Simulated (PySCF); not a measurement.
# C₄H₅N: reorganisation energies

Wanted: reorganisation energies for C₄H₅N (`c1cc[nH]c1`).

Computed with PySCF 2.14.0 and routines of our own; the level stands in each step. Atoms count from 0.

**What is known from experiment.**

Electron energy loss spectroscopy of the gas, at a resolution of 18 meV, places the N-H stretch $\nu_1$, the stiffest mode, at 437 meV and the N-H out-of-plane bend $\nu_{16}$, the softest, at 59 meV [2]. The C-H out-of-plane bends $\nu_{11}$, $\nu_{13}$ and $\nu_{14}$ form a group centred near 89 meV [2], a value for the unresolved group and not for a separately resolved mode. The stretch is an anharmonic fundamental, and a harmonic calculation should come out higher by roughly 20 meV.

Excitation curves of the vibrations in the same experiment show temporary anion resonances centred at about 2.45 eV, assigned to $\pi_1^*(b_1)$, and 3.5 eV, assigned to $\pi_2^*(a_2)$ [2]. These are electron attachment energies above the vacuum level; they lie in the continuum and are not to be equated with virtual orbital energies.

The positron binding energy is $165 \pm 10$ meV, from energy-resolved annihilation in the gas, where binding shifts the C-H stretch resonance down to a peak near 0.2 eV [1]. Significant annihilation also occurs over a broad range without fundamental modes, which makes the fit less certain [1].

Sources

[1] "Positron annihilation and binding in aromatic and other ring molecules" (2023, arXiv:2312.02779)
[2] "Coupling of distant parts of pyrrole molecule through virtual and resonant states" (2022, arXiv:2208.13539)

The runs below aren't set against these values.

### Step 1. The system as given

10 atoms, charge 0, multiplicity 1; geometry from: GFN2-xTB.

### Step 2. Optimising the geometry at PBE/def2-SVPD

The job: settings as JSON, then the geometry in Å.

```
{"job": {"xc": "PBE", "basis": "def2-SVPD", "grid": 1, "kind": "geom"}, "charge": 0, "multiplicity": 1}
C      0.399217     1.116586    -0.037311
C     -0.947809     0.706229    -0.091159
C     -0.956873    -0.659128    -0.021658
N      0.329306    -1.086657     0.071786
C      1.162190    -0.013367     0.063129
H      0.758526     2.125844    -0.069217
H     -1.805229     1.344552    -0.171723
H     -1.776336    -1.350776    -0.030939
H      0.619858    -2.047739     0.136077
H      2.226031    -0.130892     0.128486
```

Command:

```
$ OMP_NUM_THREADS=1 python excited_run.py task.json out
```

The driver reads the jobs from task.json and runs them one after another.

The program printed:

```text
step   0  E = -209.76645775  max force = 0.015465
step   1  E = -209.77011818  max force = 0.002962
step   2  E = -209.77012690  max force = 0.001668
step   3  E = -209.77010944  max force = 0.003036
step   4  E = -209.77013428  max force = 0.000640
step   5  E = -209.77013550  max force = 0.000020
optimisation converged
```

Run time: 25 s. Hardware: 1 thread of Arm Neoverse V2, shared host; peak memory 0.47 GiB.

The steps of the relaxation:

| step | energy from step 0 (eV) | largest force component (eV/Å) |
| --- | --- | --- |
| 0 | 0.0000 | 0.7952 |
| 1 | -0.0996 | 0.1523 |
| 2 | -0.0998 | 0.0858 |
| 3 | -0.0994 | 0.1561 |
| 4 | -0.1000 | 0.0329 |
| 5 | -0.1001 | 0.0010 |

Distances of close pairs at the start and the end, largest changes first:

| bond | before (Å) | after (Å) | change (Å) |
| --- | --- | --- | --- |
| C0–C4 | 1.367 | 1.391 | +0.024 |
| C1–C2 | 1.367 | 1.391 | +0.024 |
| C0–H5 | 1.072 | 1.095 | +0.023 |
| C1–H6 | 1.072 | 1.095 | +0.023 |
| C4–H9 | 1.072 | 1.093 | +0.021 |
| C2–H7 | 1.072 | 1.093 | +0.021 |
| C0–C1 | 1.409 | 1.430 | +0.021 |
| N3–C4 | 1.359 | 1.379 | +0.020 |

The next job starts from the end point, and lists it.

| at the end point | value |
| --- | --- |
| point group (found at 0.08 Å tolerance) | C2v |
| rotational constants (GHz, main isotopes) | 9.045, 8.885, 4.482 |
| dipole moment (D) | 1.89 |

### Step 3. Relaxation after adding or removing an electron (C4H5N+ (doublet)): UKS PBE/def2-SVPD

The job: settings as JSON, then the geometry in Å.

```
{"job": {"kind": "ionopt", "ions": [1], "xc": "PBE", "basis": "def2-SVPD", "grid": 1}, "charge": 1, "multiplicity": 2}
C      0.480748     1.139067    -0.096405
C     -0.886735     0.724866    -0.147486
C     -0.903100    -0.664016    -0.077151
N      0.404494    -1.090827     0.013682
C      1.259073    -0.009143     0.003988
H      0.858224     2.166110    -0.128701
H     -1.766778     1.370983    -0.227223
H     -1.732569    -1.376472    -0.084733
H      0.696211    -2.061625     0.079621
H      2.342496    -0.142138     0.069012
```

With the program's defaults for keys left out, this is: UKS PBE/def2-SVPD geometry optimisation of the ion from the geometry of its parent, gas phase.

The program printed:

```text
step       E/Eh        max force   <S^2>
  0    -209.46421984   0.058625   0.7571
  1    -209.46103541   0.029001   0.7582
  2    -209.46583580   0.021655   0.7582
  3    -209.46770090   0.024041   0.7580
  4    -209.47020557   0.014784   0.7579
  5    -209.46711974   0.032489   0.7577
  6    -209.46994553   0.016011   0.7578
  7    -209.47095868   0.003392   0.7578
  8    -209.47114922   0.002031   0.7578
  9    -209.47118535   0.000660   0.7578
 10    -209.47119296   0.000240   0.7578
optimisation converged
```

It took 78 s on 1 thread of Arm Neoverse V2, shared host; peak memory 0.53 GiB.

From this job:

| quantity | value |
| --- | --- |
| geometry moved (RMSD) | 0.025 Å |
| ⟨S²⟩ | 0.758 |

Bonds of the start that changed most:

| bond | start (Å) | end (Å) |
| --- | --- | --- |
| C4–C0 | 1.391 | 1.441 |
| C1–C2 | 1.391 | 1.440 |
| C0–C1 | 1.430 | 1.384 |
| N3–C4 | 1.379 | 1.367 |
| C2–N3 | 1.379 | 1.368 |
| N3–H8 | 1.016 | 1.023 |

Mulliken spin populations:

| atom | value (e) |
| --- | --- |
| C0 | 0.01 |
| C1 | 0.01 |
| C2 | 0.60 |
| N3 | -0.13 |
| C4 | 0.60 |
| H5 | -0.01 |
| H6 | -0.01 |
| H7 | -0.04 |
| H8 | 0.01 |
| H9 | -0.04 |

### Step 4. Reorganisation energies: UKS PBE/def2-SVPD

The job, as its differences from that of step 3:

```diff
@@ -1,2 +1,2 @@
-{"job": {"kind": "ionopt", "ions": [1], "xc": "PBE", "basis": "def2-SVPD", "grid": 1}, "charge": 1, "multiplicity": 2}
+{"job": {"kind": "reorg", "ions": [1, -1], "xc": "PBE", "basis": "def2-SVPD", "grid": 1}, "charge": 0, "multiplicity": 1}
 C      0.480748     1.139067    -0.096405
```

Level: UKS PBE/def2-SVPD four-point reorganisation energy, gas phase.

The program printed:

```text
final grid: 38200 points
cycle   1  E = -209.7017515185  dE =  6.011e-01  |g| = 4.772e-01  |ddm| = 6.102e+00
cycle   2  E = -209.5295633205  dE =  1.722e-01  |g| = 9.058e-01  |ddm| = 2.012e+00
cycle   3  E = -209.7611919023  dE = -2.316e-01  |g| = 1.829e-01  |ddm| = 1.493e+00
cycle   4  E = -209.7695815586  dE = -8.390e-03  |g| = 4.674e-02  |ddm| = 3.353e-01
cycle   5  E = -209.7700969361  dE = -5.154e-04  |g| = 1.298e-02  |ddm| = 1.246e-01
cycle   6  E = -209.7701230413  dE = -2.611e-05  |g| = 7.472e-03  |ddm| = 2.884e-02
cycle   7  E = -209.7701354799  dE = -1.244e-05  |g| = 2.839e-04  |ddm| = 9.135e-03
cycle   8  E = -209.7701355048  dE = -2.492e-08  |g| = 3.724e-05  |ddm| = 9.487e-04
cycle   9  E = -209.7701355052  dE = -3.984e-10  |g| = 9.768e-06  |ddm| = 1.300e-04
converged SCF energy = -209.7701355052

hole transfer: vertical 8.2828 eV, relaxation of the ion converged
  adiabatic 8.1346 eV, lambda(ion) 0.1481, lambda(parent) 0.1436, total 0.2917 eV

electron transfer: vertical -1.7760 eV, relaxation of the ion skipped
```

Wall time 12 s (1 thread of Arm Neoverse V2, shared host); peak memory 0.53 GiB.

### Step 5. Summary of results

| quantity | value |
| --- | --- |
| point group | C2v |
| rotational constants (main isotopes) | 9.05, 8.88, 4.48 GHz |
| geometry moved (RMSD) (step 3, UKS PBE/def2-SVPD) | 0.025 Å |
| hole reorganisation energy (step 4, UKS PBE/def2-SVPD) | 0.2917 eV |

In words: Relaxing lowered the energy by 0.100 eV in 5 steps; the close pair that moved most is C0–C4, from 1.367 to 1.391 Å. No frequency check was run at this level, so the end point may be a saddle. In step 3 (relaxation after adding or removing an electron), among the bonds C4–C0 changes most, from 1.391 to 1.441 Å.
